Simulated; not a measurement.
# BSiF (triplet): PBE, r2SCAN, PBE0, B3LYP over vertical spin and charge gaps and displaced geometries, cc-pVDZ

How well do these functionals follow the top wave-function level for BSiF (triplet) over vertical spin and charge gaps and displaced geometries?

Computed with an electronic-structure code, Gaussian basis. Level: cc-pVDZ, all electrons in the functionals.

To be run: PBE, r2SCAN, PBE0, B3LYP, at charge 0, triplet; charge 0, singlet; charge 0, quintet; charge 1, doublet; charge 1, quartet; displaced geometry v1; displaced geometry v2.

32 further runs of the same task are left out: 2 for a known fault of the program, 12 that didn't finish, 18 set aside as unsound or not needed. Runs told in other sessions of the task aren't counted.

**1. What is computed**

The geometry is a PBE0/def2-TZVP stationary point (not a proven minimum).

3 atoms, charge 0, spin multiplicity 3.

Atoms are counted from 1 here; the program's logs count them from 0.

Bond lengths: F1–B2 1.280 Å, B2–Si3 1.896 Å. Angles: F1–B2–Si3 180.0°.

Coordinates:

```xyz
3

F     0.0000    0.0000    1.4854
B     0.0000    0.0000    0.2051
Si    0.0000    0.0000   -1.6905
```

No dispersion term is added. B3LYP takes the VWN-RPA correlation.

The geometry shown and the zero of energy belong to the point charge 0, triplet. The yardstick, UCCSDT(Q), and other wave-function levels (R restricted, U unrestricted, valence and pair active spaces) come from earlier runs.

**2. PBE, charge 0, triplet**

File in.yaml:

```yaml
crystal:
  periodic: [false, false, false]
  atoms:
    - {symbol: F, position_ang: [0.000000, 0.000000, 1.485424]}
    - {symbol: B, position_ang: [0.000000, 0.000000, 0.205103]}
    - {symbol: Si, position_ang: [0.000000, 0.000000, -1.690526]}
basis:
  gaussian: {orbitals: cc-pVDZ}
magnetization: {spin_polarized: true, initial_magnetization: 2}
hamiltonian: {xc: {name: PBE}}
output: {orbitals: {seedname: orbitals}}
```

Command:

```console
> dft run in.yaml --threads 1 --pin off --events-out ev --progress --plain --max-ram 2393MiB
```

The log of the run (excerpt; [...] marks lines left out):

```text
Functional definition: PBE
  name "PBE"
  cite "Perdew, Burke & Ernzerhof, Phys. Rev. Lett. 77, 3865 (1996) doi:10.1103/PhysRevLett.77.3865"
  parent pbe
[...]
528 factors; their error is unknown
[...]
mean field -11261.39024027 eV, -413.8484580853 hartree, gradient 3.0e-6 eV, S^2 2.008102; 0 other end points of the search recorded, 0 dependent functions left out
reference -11261.39026860 eV, -413.8484591264 hartree; 15, 13 occupied and 31, 33 virtual orbitals, 528 factors
Total energy: -11261.39026860 eV, -413.8484591264 hartree
```

Wall time 1.7 s (1 thread of Arm Neoverse N1, shared host).

From the report: ⟨S²⟩ of the determinant 2.008 (pure triplet: 2.00).

**3. PBE, charge 0, singlet**

Edit in.yaml of step 2 so:

```diff
@@ -8,3 +8,3 @@
   gaussian: {orbitals: cc-pVDZ}
-magnetization: {spin_polarized: true, initial_magnetization: 2}
+magnetization: {spin_polarized: true, initial_magnetization: 0}
 hamiltonian: {xc: {name: PBE}}
```

Same command.

The log of the run (excerpt; [...] marks lines left out):

```text
Functional definition: PBE
  name "PBE"
  cite "Perdew, Burke & Ernzerhof, Phys. Rev. Lett. 77, 3865 (1996) doi:10.1103/PhysRevLett.77.3865"
  parent pbe
[...]
528 factors; their error is unknown
[...]
mean field -11261.15874559 eV, -413.8399508129 hartree, gradient 5.7e-5 eV, S^2 1.006036; 10 other end points of the search recorded, 0 dependent functions left out
reference -11261.15877265 eV, -413.8399518072 hartree; 14, 14 occupied and 32, 32 virtual orbitals, 528 factors
Total energy: -11261.15877265 eV, -413.8399518072 hartree
```

It took 11 s on 1 thread of Arm Neoverse N1, shared host.

From the report: ⟨S²⟩ of the determinant 1.006 (pure singlet: 0.00). The determinant of PBE (⟨S²⟩ 1.01) is far from a pure spin state, so its energy mixes those of several spin states; that is harmless only where they are near-degenerate.

From charge 0, triplet: +22.3 kJ/mol.

**4. PBE, charge 0, quintet**

Edit in.yaml of step 3 so:

```diff
@@ -8,3 +8,3 @@
   gaussian: {orbitals: cc-pVDZ}
-magnetization: {spin_polarized: true, initial_magnetization: 0}
+magnetization: {spin_polarized: true, initial_magnetization: 4}
 hamiltonian: {xc: {name: PBE}}
```

Launched as before.

The log of the run (excerpt; [...] marks lines left out):

```text
Functional definition: PBE
  name "PBE"
  cite "Perdew, Burke & Ernzerhof, Phys. Rev. Lett. 77, 3865 (1996) doi:10.1103/PhysRevLett.77.3865"
  parent pbe
[...]
528 factors; their error is unknown
[...]
mean field -11256.93384147 eV, -413.6846884502 hartree, gradient 2.8e-5 eV, S^2 6.003450; 4 other end points of the search recorded, 0 dependent functions left out
reference -11256.93387065 eV, -413.6846895224 hartree; 16, 12 occupied and 30, 34 virtual orbitals, 528 factors
Total energy: -11256.93387065 eV, -413.6846895224 hartree
```

Run time: 4 s. Hardware: 1 thread of Arm Neoverse N1, shared host.

From the report: ⟨S²⟩ of the determinant 6.003 (pure quintet: 6.00).

From charge 0, triplet: +430.0 kJ/mol.

**5. PBE, charge 1, doublet**

Edit in.yaml of step 4 so:

```diff
@@ -8,3 +8,4 @@
   gaussian: {orbitals: cc-pVDZ}
-magnetization: {spin_polarized: true, initial_magnetization: 4}
+total_charge: 1
+magnetization: {spin_polarized: true, initial_magnetization: 1}
 hamiltonian: {xc: {name: PBE}}
```

The command is unchanged.

The log of the run (excerpt; [...] marks lines left out):

```text
Functional definition: PBE
  name "PBE"
  cite "Perdew, Burke & Ernzerhof, Phys. Rev. Lett. 77, 3865 (1996) doi:10.1103/PhysRevLett.77.3865"
  parent pbe
[...]
528 factors; their error is unknown
[...]
mean field -11252.76646496 eV, -413.5315401882 hartree, gradient 1.5e-5 eV, S^2 0.753967; 5 other end points of the search recorded, 0 dependent functions left out
reference -11252.76649256 eV, -413.5315412026 hartree; 14, 13 occupied and 32, 33 virtual orbitals, 528 factors
Total energy: -11252.76649256 eV, -413.5315412026 hartree
```

Run time: 4.1 s. Hardware: 1 thread of Arm Neoverse N1, shared host.

From the report: ⟨S²⟩ of the determinant 0.754 (pure doublet: 0.75).

From charge 0, triplet: +832.1 kJ/mol.

**6. PBE, charge 1, quartet**

Edit in.yaml of step 5 so:

```diff
@@ -9,3 +9,3 @@
 total_charge: 1
-magnetization: {spin_polarized: true, initial_magnetization: 1}
+magnetization: {spin_polarized: true, initial_magnetization: 3}
 hamiltonian: {xc: {name: PBE}}
```

Same command.

The log of the run (excerpt; [...] marks lines left out):

```text
Functional definition: PBE
  name "PBE"
  cite "Perdew, Burke & Ernzerhof, Phys. Rev. Lett. 77, 3865 (1996) doi:10.1103/PhysRevLett.77.3865"
  parent pbe
[...]
528 factors; their error is unknown
[...]
mean field -11251.69520067 eV, -413.4921719515 hartree, gradient 9.5e-6 eV, S^2 3.751929; 0 other end points of the search recorded, 0 dependent functions left out
reference -11251.69523087 eV, -413.4921730615 hartree; 15, 12 occupied and 31, 34 virtual orbitals, 528 factors
Total energy: -11251.69523087 eV, -413.4921730615 hartree
```

Wall time 1.7 s (1 thread of Arm Neoverse N1, shared host).

From the report: ⟨S²⟩ of the determinant 3.752 (pure quartet: 3.75).

From charge 0, triplet: +935.4 kJ/mol.

**7. PBE, displaced geometry v1**

File in.yaml:

```yaml
crystal:
  periodic: [false, false, false]
  atoms:
    - {symbol: F, position_ang: [-0.015433, -0.009008, 1.507063]}
    - {symbol: B, position_ang: [-0.016266, -0.025151, 0.215589]}
    - {symbol: Si, position_ang: [0.031698, 0.034159, -1.722653]}
basis:
  gaussian: {orbitals: cc-pVDZ}
magnetization: {spin_polarized: true, initial_magnetization: 2}
hamiltonian: {xc: {name: PBE}}
output: {orbitals: {seedname: orbitals}}
```

Launched as before.

The log of the run (excerpt; [...] marks lines left out):

```text
Functional definition: PBE
  name "PBE"
  cite "Perdew, Burke & Ernzerhof, Phys. Rev. Lett. 77, 3865 (1996) doi:10.1103/PhysRevLett.77.3865"
  parent pbe
[...]
528 factors; their error is unknown
[...]
mean field -11261.40848243 eV, -413.8491284726 hartree, gradient 4.2e-5 eV, S^2 2.008281; 0 other end points of the search recorded, 0 dependent functions left out
reference -11261.40851087 eV, -413.8491295178 hartree; 15, 13 occupied and 31, 33 virtual orbitals, 528 factors
Total energy: -11261.40851087 eV, -413.8491295178 hartree
```

Run time: 1.6 s. Hardware: 1 thread of Arm Neoverse N1, shared host.

From the report: ⟨S²⟩ of the determinant 2.008 (pure triplet: 2.00).

From charge 0, triplet: -1.8 kJ/mol.

**8. PBE, displaced geometry v2**

File in.yaml:

```yaml
crystal:
  periodic: [false, false, false]
  atoms:
    - {symbol: F, position_ang: [0.084376, 0.005225, 1.480421]}
    - {symbol: B, position_ang: [-0.080498, 0.013599, 0.211694]}
    - {symbol: Si, position_ang: [-0.003878, -0.018825, -1.692115]}
basis:
  gaussian: {orbitals: cc-pVDZ}
magnetization: {spin_polarized: true, initial_magnetization: 2}
hamiltonian: {xc: {name: PBE}}
output: {orbitals: {seedname: orbitals}}
```

Launched as before.

The log of the run (excerpt; [...] marks lines left out):

```text
Functional definition: PBE
  name "PBE"
  cite "Perdew, Burke & Ernzerhof, Phys. Rev. Lett. 77, 3865 (1996) doi:10.1103/PhysRevLett.77.3865"
  parent pbe
[...]
528 factors; their error is unknown
[...]
mean field -11261.37229607 eV, -413.8477986481 hartree, gradient 1.2e-5 eV, S^2 2.008399; 0 other end points of the search recorded, 0 dependent functions left out
reference -11261.37232448 eV, -413.8477996922 hartree; 15, 13 occupied and 31, 33 virtual orbitals, 528 factors
Total energy: -11261.37232448 eV, -413.8477996922 hartree
```

Wall time 1.7 s (1 thread of Arm Neoverse N1, shared host).

From the report: ⟨S²⟩ of the determinant 2.008 (pure triplet: 2.00).

From charge 0, triplet: +1.7 kJ/mol.

**9. r2SCAN, charge 0, triplet**

File in.yaml:

```yaml
crystal:
  periodic: [false, false, false]
  atoms:
    - {symbol: F, position_ang: [0.000000, 0.000000, 1.485424]}
    - {symbol: B, position_ang: [0.000000, 0.000000, 0.205103]}
    - {symbol: Si, position_ang: [0.000000, 0.000000, -1.690526]}
basis:
  gaussian: {orbitals: cc-pVDZ}
magnetization: {spin_polarized: true, initial_magnetization: 2}
hamiltonian: {xc: {name: r2SCAN}}
output: {forces: true}
```

The command is unchanged.

The log of the run:

```text
Functional definition: r2SCAN
  name "r2SCAN"
  cite "Furness, Kaplan, Ning, Perdew & Sun, J. Phys. Chem. Lett. 11, 8208 (2020) doi:10.1021/acs.jpclett.0c02405"
  cite "Furness, Kaplan, Ning, Perdew & Sun, J. Phys. Chem. Lett. 11, 9248 (2020) doi:10.1021/acs.jpclett.0c03077"
  parent r2scan
  parameter k0 = 0.174
  parameter k1 = 0.065
  parameter a1 = 4.9479
  exchange = r2scan_x(k0 = k0, k1 = k1, a1 = a1)
  correlation = r2scan_c
528 factors; their error is unknown
mean field evaluation 1: about -11265.8300 eV, gradient 1.4e1 eV
mean field evaluation 2: about -11264.9710 eV, gradient 2.0e1 eV
mean field evaluation 4: about -11266.7168 eV, gradient 5.3e-1 eV
mean field evaluation 8: about -11266.7239 eV, gradient 2.8e-2 eV
mean field evaluation 16: about -11266.7006 eV, gradient 7.7e-5 eV
mean field -11266.70063473 eV, -414.0436114825 hartree, gradient 7.7e-5 eV, S^2 2.016391; 0 other end points of the search recorded, 0 dependent functions left out
the calculation of the forces begins
reference -11266.70064400 eV, -414.0436118232 hartree; 15, 13 occupied and 31, 33 virtual orbitals, 528 factors
Total energy: -11266.70064400 eV, -414.0436118232 hartree
Atom 0 at     0.000000     0.000000     1.485424 Å, force     0.000000     0.000000     0.926473 eV/Å
Atom 1 at     0.000000     0.000000     0.205103 Å, force    -0.000000    -0.000000    -0.558716 eV/Å
Atom 2 at     0.000000     0.000000    -1.690526 Å, force     0.000000     0.000000    -0.367758 eV/Å
Dipole moment:     0.000000    -0.000000     0.256615 e Å
```

Run time: 4.8 s. Hardware: 1 thread of Arm Neoverse N1, shared host.

From the report: ⟨S²⟩ of the determinant 2.016 (pure triplet: 2.00).

**10. r2SCAN, charge 0, singlet**

Edit in.yaml of step 9 so:

```diff
@@ -8,4 +8,3 @@
   gaussian: {orbitals: cc-pVDZ}
-magnetization: {spin_polarized: true, initial_magnetization: 2}
+magnetization: {spin_polarized: true, initial_magnetization: 0}
 hamiltonian: {xc: {name: r2SCAN}}
-output: {forces: true}
```

Same command.

The log of the run (excerpt; [...] marks lines left out):

```text
Functional definition: r2SCAN
  name "r2SCAN"
  cite "Furness, Kaplan, Ning, Perdew & Sun, J. Phys. Chem. Lett. 11, 8208 (2020) doi:10.1021/acs.jpclett.0c02405"
  cite "Furness, Kaplan, Ning, Perdew & Sun, J. Phys. Chem. Lett. 11, 9248 (2020) doi:10.1021/acs.jpclett.0c03077"
  parent r2scan
[...]
528 factors; their error is unknown
[...]
mean field -11266.52365740 eV, -414.0371076853 hartree, gradient 1.3e-5 eV, S^2 1.011673; 8 other end points of the search recorded, 0 dependent functions left out
reference -11266.52366630 eV, -414.0371080125 hartree; 14, 14 occupied and 32, 32 virtual orbitals, 528 factors
Total energy: -11266.52366630 eV, -414.0371080125 hartree
```

It took 27 s on 1 thread of Arm Neoverse N1, shared host.

From the report: ⟨S²⟩ of the determinant 1.012 (pure singlet: 0.00). The determinant of r2SCAN (⟨S²⟩ 1.01) is far from a pure spin state, so its energy mixes those of several spin states; that is harmless only where they are near-degenerate.

From charge 0, triplet: +17.1 kJ/mol.

**11. r2SCAN, charge 0, quintet**

Edit in.yaml of step 10 so:

```diff
@@ -8,3 +8,4 @@
   gaussian: {orbitals: cc-pVDZ}
-magnetization: {spin_polarized: true, initial_magnetization: 0}
+magnetization: {spin_polarized: true, initial_magnetization: 4}
 hamiltonian: {xc: {name: r2SCAN}}
+output: {forces: true}
```

Launched as before.

The log of the run:

```text
Functional definition: r2SCAN
  name "r2SCAN"
  cite "Furness, Kaplan, Ning, Perdew & Sun, J. Phys. Chem. Lett. 11, 8208 (2020) doi:10.1021/acs.jpclett.0c02405"
  cite "Furness, Kaplan, Ning, Perdew & Sun, J. Phys. Chem. Lett. 11, 9248 (2020) doi:10.1021/acs.jpclett.0c03077"
  parent r2scan
  parameter k0 = 0.174
  parameter k1 = 0.065
  parameter a1 = 4.9479
  exchange = r2scan_x(k0 = k0, k1 = k1, a1 = a1)
  correlation = r2scan_c
528 factors; their error is unknown
mean field evaluation 1: about -11260.4969 eV, gradient 1.7e1 eV
mean field evaluation 2: about -11258.3089 eV, gradient 2.5e1 eV
mean field evaluation 4: about -11262.4409 eV, gradient 2.7e0 eV
mean field evaluation 8: about -11262.4783 eV, gradient 2.6e-2 eV
mean field evaluation 16: about -11262.4544 eV, gradient 1.8e-5 eV
mean field -11262.45440877 eV, -413.8875655565 hartree, gradient 1.8e-5 eV, S^2 6.006763; 1 other end points of the search recorded, 0 dependent functions left out
the calculation of the forces begins
reference -11262.45441847 eV, -413.8875659131 hartree; 16, 12 occupied and 30, 34 virtual orbitals, 528 factors
Total energy: -11262.45441847 eV, -413.8875659131 hartree
Atom 0 at     0.000000     0.000000     1.485424 Å, force     0.000000     0.000000     2.786195 eV/Å
Atom 1 at     0.000000     0.000000     0.205103 Å, force    -0.000000    -0.000000    -1.622455 eV/Å
Atom 2 at     0.000000     0.000000    -1.690526 Å, force     0.000000     0.000000    -1.163740 eV/Å
Dipole moment:     0.000000    -0.000000    -0.257925 e Å
```

Run time: 7 s. Hardware: 1 thread of Arm Neoverse N1, shared host.

From the report: ⟨S²⟩ of the determinant 6.007 (pure quintet: 6.00).

From charge 0, triplet: +409.7 kJ/mol.

**12. r2SCAN, charge 1, doublet**

Edit in.yaml of step 11 so:

```diff
@@ -8,3 +8,4 @@
   gaussian: {orbitals: cc-pVDZ}
-magnetization: {spin_polarized: true, initial_magnetization: 4}
+total_charge: 1
+magnetization: {spin_polarized: true, initial_magnetization: 1}
 hamiltonian: {xc: {name: r2SCAN}}
```

The command is unchanged.

The log of the run:

```text
Functional definition: r2SCAN
  name "r2SCAN"
  cite "Furness, Kaplan, Ning, Perdew & Sun, J. Phys. Chem. Lett. 11, 8208 (2020) doi:10.1021/acs.jpclett.0c02405"
  cite "Furness, Kaplan, Ning, Perdew & Sun, J. Phys. Chem. Lett. 11, 9248 (2020) doi:10.1021/acs.jpclett.0c03077"
  parent r2scan
  parameter k0 = 0.174
  parameter k1 = 0.065
  parameter a1 = 4.9479
  exchange = r2scan_x(k0 = k0, k1 = k1, a1 = a1)
  correlation = r2scan_c
528 factors; their error is unknown
mean field evaluation 1: about -11247.5027 eV, gradient 5.3e1 eV
mean field evaluation 2: about -11055.6233 eV, gradient 1.6e2 eV
mean field evaluation 4: about -11257.6412 eV, gradient 5.9e0 eV
mean field evaluation 8: about -11257.9234 eV, gradient 1.3e-1 eV
mean field evaluation 16: about -11257.8992 eV, gradient 6.7e-5 eV
mean field evaluation 32: about -11257.9008 eV, gradient 1.4e-5 eV
mean field -11257.90078737 eV, -413.7202230567 hartree, gradient 7.7e-6 eV, S^2 0.825292; 5 other end points of the search recorded, 0 dependent functions left out
the calculation of the forces begins
reference -11257.90079709 eV, -413.7202234138 hartree; 14, 13 occupied and 32, 33 virtual orbitals, 528 factors
WARN: the results are in doubt because the forces break the atoms' symmetry
Total energy: -11257.90079709 eV, -413.7202234138 hartree
Atom 0 at     0.000000     0.000000     1.485424 Å, force    -0.001002     0.000000    -1.287290 eV/Å
Atom 1 at     0.000000     0.000000     0.205103 Å, force     0.001679    -0.000000     4.061610 eV/Å
Atom 2 at     0.000000     0.000000    -1.690526 Å, force    -0.000677     0.000000    -2.774320 eV/Å
Dipole moment:     0.003457    -0.000000    -0.397986 e Å
In doubt: the forces break the atoms' symmetry
```

Wall time 19 s (1 thread of Arm Neoverse N1, shared host).

From the report: ⟨S²⟩ of the determinant 0.825 (pure doublet: 0.75). The program marks this result as in doubt; its last lines say why.

From charge 0, triplet: +849.1 kJ/mol.

**13. r2SCAN, charge 1, quartet**

Edit in.yaml of step 12 so:

```diff
@@ -9,3 +9,3 @@
 total_charge: 1
-magnetization: {spin_polarized: true, initial_magnetization: 1}
+magnetization: {spin_polarized: true, initial_magnetization: 3}
 hamiltonian: {xc: {name: r2SCAN}}
```

Same command.

The log of the run:

```text
Functional definition: r2SCAN
  name "r2SCAN"
  cite "Furness, Kaplan, Ning, Perdew & Sun, J. Phys. Chem. Lett. 11, 8208 (2020) doi:10.1021/acs.jpclett.0c02405"
  cite "Furness, Kaplan, Ning, Perdew & Sun, J. Phys. Chem. Lett. 11, 9248 (2020) doi:10.1021/acs.jpclett.0c03077"
  parent r2scan
  parameter k0 = 0.174
  parameter k1 = 0.065
  parameter a1 = 4.9479
  exchange = r2scan_x(k0 = k0, k1 = k1, a1 = a1)
  correlation = r2scan_c
528 factors; their error is unknown
mean field evaluation 1: about -11240.6853 eV, gradient 5.8e1 eV
mean field evaluation 2: about -10919.6934 eV, gradient 1.9e2 eV
mean field evaluation 4: about -11253.0689 eV, gradient 2.5e1 eV
mean field evaluation 8: about -11257.1175 eV, gradient 4.7e-2 eV
mean field evaluation 16: about -11257.0987 eV, gradient 4.3e-5 eV
mean field -11257.09874435 eV, -413.6907485191 hartree, gradient 4.3e-5 eV, S^2 3.753286; 0 other end points of the search recorded, 0 dependent functions left out
the calculation of the forces begins
reference -11257.09875451 eV, -413.6907488926 hartree; 15, 12 occupied and 31, 34 virtual orbitals, 528 factors
Total energy: -11257.09875451 eV, -413.6907488926 hartree
Atom 0 at     0.000000     0.000000     1.485424 Å, force     0.000000     0.000000    -1.008221 eV/Å
Atom 1 at     0.000000     0.000000     0.205103 Å, force    -0.000000    -0.000000     0.345273 eV/Å
Atom 2 at     0.000000     0.000000    -1.690526 Å, force     0.000000     0.000000     0.662948 eV/Å
Dipole moment:     0.000000    -0.000000    -0.727198 e Å
```

Wall time 4.8 s (1 thread of Arm Neoverse N1, shared host).

From the report: ⟨S²⟩ of the determinant 3.753 (pure quartet: 3.75).

From charge 0, triplet: +926.4 kJ/mol.

**14. r2SCAN, displaced geometry v1**

File in.yaml:

```yaml
crystal:
  periodic: [false, false, false]
  atoms:
    - {symbol: F, position_ang: [-0.015433, -0.009008, 1.507063]}
    - {symbol: B, position_ang: [-0.016266, -0.025151, 0.215589]}
    - {symbol: Si, position_ang: [0.031698, 0.034159, -1.722653]}
basis:
  gaussian: {orbitals: cc-pVDZ}
magnetization: {spin_polarized: true, initial_magnetization: 2}
hamiltonian: {xc: {name: r2SCAN}}
output: {forces: true}
```

Same command.

The log of the run:

```text
Functional definition: r2SCAN
  name "r2SCAN"
  cite "Furness, Kaplan, Ning, Perdew & Sun, J. Phys. Chem. Lett. 11, 8208 (2020) doi:10.1021/acs.jpclett.0c02405"
  cite "Furness, Kaplan, Ning, Perdew & Sun, J. Phys. Chem. Lett. 11, 9248 (2020) doi:10.1021/acs.jpclett.0c03077"
  parent r2scan
  parameter k0 = 0.174
  parameter k1 = 0.065
  parameter a1 = 4.9479
  exchange = r2scan_x(k0 = k0, k1 = k1, a1 = a1)
  correlation = r2scan_c
528 factors; their error is unknown
mean field evaluation 1: about -11265.8690 eV, gradient 1.4e1 eV
mean field evaluation 2: about -11264.8580 eV, gradient 2.1e1 eV
mean field evaluation 4: about -11266.7206 eV, gradient 4.8e-1 eV
mean field evaluation 8: about -11266.7042 eV, gradient 5.6e-2 eV
mean field evaluation 16: about -11266.7042 eV, gradient 4.4e-5 eV
mean field -11266.70421618 eV, -414.0437430982 hartree, gradient 4.4e-5 eV, S^2 2.016940; 0 other end points of the search recorded, 0 dependent functions left out
the calculation of the forces begins
reference -11266.70422547 eV, -414.0437434394 hartree; 15, 13 occupied and 31, 33 virtual orbitals, 528 factors
Total energy: -11266.70422547 eV, -414.0437434394 hartree
Atom 0 at    -0.015433    -0.009008     1.507063 Å, force    -0.028972    -0.045465     0.325538 eV/Å
Atom 1 at    -0.016266    -0.025151     0.215589 Å, force     0.058529     0.090976    -0.734156 eV/Å
Atom 2 at     0.031698     0.034159    -1.722653 Å, force    -0.029557    -0.045511     0.408618 eV/Å
Dipole moment:    -0.006686    -0.008643     0.237313 e Å
```

It took 4.9 s on 1 thread of Arm Neoverse N1, shared host.

From the report: ⟨S²⟩ of the determinant 2.017 (pure triplet: 2.00).

From charge 0, triplet: -0.3 kJ/mol.

(Part 1 of 3 ends here.)
